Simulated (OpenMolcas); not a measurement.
**SF4 (sulfur tetrafluoride): r2SCANh/def2-TZVPD (RICD fitting)**

What is the vertical singlet–triplet gap of SF4 (sulfur tetrafluoride) at r2SCANh/def2-TZVPD (RICD fitting)? 

Program for the calculation: OpenMolcas 26.06.

**The experiment to reproduce.**

NIST CCCBDB quotes, for the gas: dipole moment 0.63 D.

The results are compared with them further down.

## Step 1: Starting point

The species is SF4 (5 atoms), meant as a singlet with charge 0. SMILES: `FS(F)(F)F`. The coordinates come from a PBE0-D4/def2-TZVP relaxation.

Bond lengths: F1–S2 1.553 Å, S2–F3 1.649 Å, S2–F4 1.649 Å, S2–F5 1.553 Å. Angles: F1–S2–F3 87.6°, F1–S2–F4 87.6°, F1–S2–F5 101.3°, F3–S2–F4 172.5°, F3–S2–F5 87.6°, F4–S2–F5 87.6°.

## Step 2: A single-point energy at r2SCANh/def2-TZVPD (RICD fitting)

Input file input.xyz:

```xyz
5

F     -0.561200    -0.228000     1.172800
S      0.064000    -0.357400    -0.243000
F      1.536700    -0.462000     0.491400
F     -1.440100    -0.077300    -0.858200
F      0.400600     1.124600    -0.563100
```

Input file job.input:

```
&gateway
baslib=$CurrDir
coord=input.xyz
basis=def2-TZVPD
group=NoSym
ricd
&seward
&scf
ksdft=HYB_MGGA_XC_R2SCANH
prorbitals=1 1
```

The basis set def2-TZVPD is read from a file made from the Basis Set Exchange's data (not shown).

Run with:

```
export MOLCAS_MEM=1860
pymolcas job.input > job.log
```

The log of the run:

```text
--- Start Module: gateway ---
[...]
--- Stop Module: gateway /rc=_RC_ALL_IS_WELL_ ---
--- Start Module: seward ---
[...]
      Basis functions          206
--- Stop Module: seward /rc=_RC_ALL_IS_WELL_ ---
[...]
--- Start Module: scf ---
[...]
       Convergence after  13 Iterations
[...]
::    Total KS-DFT energy                            -797.5083986102
[...]
      Total spin, S                                     0.0000000000
[...]
      Total electronic charge=   52.000000
      Total            charge=   -0.000000
[...]
      Dipole Moment (debye):
      Origin of the operator (angstrom)=    0.0077   -0.0430   -0.0292
                   X=  7.9906E-02               Y= -4.4476E-01               Z= -3.0214E-01           Total=  5.4359E-01
      Quadrupole Moment (debye*angstrom):
[...]
--- Stop Module: scf /rc=_RC_ALL_IS_WELL_ ---
[...]
```

Wall time 44 s (1 thread of Arm Neoverse V2, shared host); peak memory 0.25 GiB.

## Step 3: The triplet, same level

input.xyz is that of step 2.

Input file job.inp:

```
>>> EXPORT MOLCAS_PRINT=2
&GATEWAY
BASLIB=$CurrDir
COORD=input.xyz
BASIS=def2-TZVPD
GROUP=NoSym
RICD
&SEWARD
&SCF
UHF
SPIN=3
KSDFT=HYB_MGGA_XC_R2SCANH
PRORBITALS=1 1
```

The basis set def2-TZVPD is read from a file made from the Basis Set Exchange's data (not shown).

Run with:

```
export MOLCAS_MEM=1860
pymolcas job.inp > job.log
```

The log of the run:

```text
--- Start Module: gateway ---
[...]
--- Stop Module: gateway /rc=_RC_ALL_IS_WELL_ ---
--- Start Module: seward ---
[...]
      Basis functions          206
--- Stop Module: seward /rc=_RC_ALL_IS_WELL_ ---
[...]
--- Start Module: scf ---
[...]
       Convergence after  17 Iterations
[...]
::    Total KS-DFT energy                            -797.3418973637
[...]
      Total spin, S                                     1.0026399905
[...]
      Total electronic charge=   52.000000
      Total            charge=   -0.000000
[...]
      Dipole Moment (debye):
      Origin of the operator (angstrom)=    0.0077   -0.0430   -0.0292
                   X=  1.0430E-01               Y= -5.8172E-01               Z= -3.9534E-01           Total=  7.1104E-01
      Quadrupole Moment (debye*angstrom):
[...]
--- Stop Module: scf /rc=_RC_ALL_IS_WELL_ ---
[...]
```

It took 1.8 min on 1 thread of Arm Neoverse V2, shared host; peak memory 0.26 GiB.

## Step 4: Results

Level: r2SCANh/def2-TZVPD (RICD fitting).

| quantity | value |
| --- | --- |
| singlet: total energy | -797.50840 Eh |
| singlet: dipole moment | 0.54 D |
| singlet: HOMO energy | -9.22 eV |
| singlet: LUMO energy | -2.53 eV |
| singlet: HOMO–LUMO gap | 6.69 eV |
| triplet: total energy | -797.34190 Eh |
| triplet: dipole moment | 0.71 D |
| triplet: HOMO energy (highest over α and β) | -4.76 eV |
| triplet: ⟨S²⟩ | 2.008 |
| vertical energy of the triplet above the singlet | 4.531 eV |

What this shows: This program's gradients are faulty for this kind of reference, so any forces in the log (triplet) can't be trusted; the energy can. At this shape the triplet lies 4.53 eV (437 kJ/mol) above the singlet. Mulliken charges (singlet) run from -0.27 on F4 to +0.78 on S2; in a basis this large or diffuse they mean little. At r2SCANh/def2-TZVPD: Experiment gives 0.63 D for the dipole moment (NIST CCCBDB), so the computed value is 0.09 D (14 %) too low. Mulliken charges (triplet) run from -0.17 on F3 to +0.60 on S2; in a basis this large or diffuse they mean little.
